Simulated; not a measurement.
With DFT-r²SCAN with PAW potentials, SnS2 in the CdI2 type structure (P-3m1) relaxes to a = 3.674 Å, c = 6.273 Å. Sn has 6 nearest neighbours from 2.58 Å (octahedral); S has 3 nearest neighbours from 2.58 Å (trigonal pyramidal). Against the elements it lies at -493 meV/atom, with no fitted shifts.

The Kohn–Sham gap is 1.89 eV (indirect).

Measured, for comparison: gap (eV) 2.18 [indirect; temperature not stated; as given in Joseph M. Gonzalez, Ivan I. Oleynik, Physical review. B. (2016), arXiv:1609.04381] against 1.89 (no spin–orbit coupling); a (Å) 3.646 [room temperature; as given in arXiv:1803.05430] against 3.674; c (Å) 5.893 [room temperature; as given in arXiv:1803.05430] against 6.273. The calculation is for a static lattice.

The cell was relaxed with r²SCAN under the symmetry of its start. A crystal of weakly bound layers computed without a dispersion correction: the cell and the soft elastic constants depend strongly on that. The references are the lowest solids computed at this level, not always the standard phases. Scalar-relativistic: spin–orbit coupling is off unless named, which matters more the heavier the elements.

Potentials: the later of the program's two PAW sets.
